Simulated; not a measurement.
Band gap of zinc-blende AlN (metastable phase): levels of theory against measurement

Reference value: 5.34 eV (measured, temperature not stated, not corrected to a static lattice; as tabulated in Deguchi et al. (2016), arXiv:1512.06930).

What do LDA, PBE, PBE0, Hartree–Fock, G0W0@HSE06 give, and how far is each from the reference?


```
level (code)                        value (eV)  difference (eV)
---------------------  -----------------------  ---------------
LDA                   3.24 (indirect)            -2.10
PBE                   3.32 (indirect)            -2.02
PBE0                  5.28 (indirect)            -0.06
Hartree–Fock         12.04 (indirect)            +6.70
G0W0@HSE06    5.64 ± 0.001 (indirect)            +0.30
```

Once the reference is moved by up to 0.37 eV (a margin picked here for doubts on the reference and the settings, and for temperature and zero-point motion) and values within 0.03 eV count as equal, the nearest can be PBE0 (-0.06 eV) or G0W0@HSE06 (+0.30 eV). Farthest off among them: Hartree–Fock (+6.70 eV). Within 1 eV: PBE0, G0W0@HSE06.

Semilocal Kohn–Sham gaps run low as a rule, and all computed gaps are for a static lattice, while measured ones hold electron–phonon shifts unless said otherwise.  A ± on a computed value is a rough bar: the spread of its extrapolation, a floor set from checks against published values, or a statistical error. G0W0@HSE06: GW on a hybrid start was not checked against another program. Values are at the measured cell. Cutoffs and k meshes differ between the levels. The program's density-functional and Hartree–Fock values are scalar-relativistic unless marked +SOC, with PAW data made under PBE.

Differences are worked out from the printed values.

The program is a code for electronic structure.
